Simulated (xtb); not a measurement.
Input for xtb: GFN2-xTB on C2H4 (SMILES C=C).

```
$ xtb mol.xyz --gfn 2 --sp --chrg 0 --uhf 0
6

C     -0.35515557    -0.46886143    -0.01820082
C      0.46626090     0.57046372     0.00286403
H     -1.16453212    -0.53940923    -0.73511532
H     -0.24691999    -1.28367929     0.68632390
H      1.27204872     0.63552487     0.72348020
H      0.36671368     1.39421373    -0.69384890
```

The head of its log:

```
[...]
           -------------------------------------------------
          |                Calculation Setup                |
           -------------------------------------------------



           -------------------------------------------------
          |                 G F N 2 - x T B                 |
           -------------------------------------------------

        Reference                      10.1021/acs.jctc.8b01176
      * Hamiltonian:
        H0-scaling (s, p, d)           1.850000    2.230000    2.230000
        zeta-weighting                 0.500000
      * Dispersion:
        s8                             2.700000
        a1                             0.520000
        a2                             5.000000
        s9                             5.000000
      * Repulsion:
        kExp                           1.500000    1.000000
        rExp                           1.000000
      * Coulomb:
        alpha                          2.000000
        third order                    shell-resolved
        anisotropic                    true
        a3                             3.000000
        a5                             4.000000
        cn-shift                       1.200000
        cn-exp                         4.000000
        max-rad                        5.000000


          ...................................................
          :                      SETUP                      :
          :.................................................:
          :  # basis functions                  12          :
          :  # atomic orbitals                  12          :
          :  # shells                            8          :
          :  # electrons                        12          :
          :  max. iterations                   250          :
          :  Hamiltonian                  GFN2-xTB          :
          :  restarted?                      false          :
          :  GBSA solvation                  false          :
          :  PC potential                    false          :
          :  electronic temp.          300.0000000     K    :
          :  accuracy                    1.0000000          :
          :  -> integral cutoff          0.2500000E+02      :
          :  -> integral neglect         0.1000000E-07      :
          :  -> SCF convergence          0.1000000E-05 Eh   :
          :  -> wf. convergence          0.1000000E-03 e    :
          :  Broyden damping             0.4000000          :
          :  net charge                          0          :
          :  unpaired electrons                  0          :
          ...................................................

 iter      E             dE          RMSdq      gap      omega  full diag
   1     -6.3768045 -0.637680E+01  0.422E+00    5.63       0.0  T
   2     -6.3921270 -0.153224E-01  0.235E+00    5.61       1.0  T
```

Q: Predict the final total energy.

A: -6.2711 hartree.
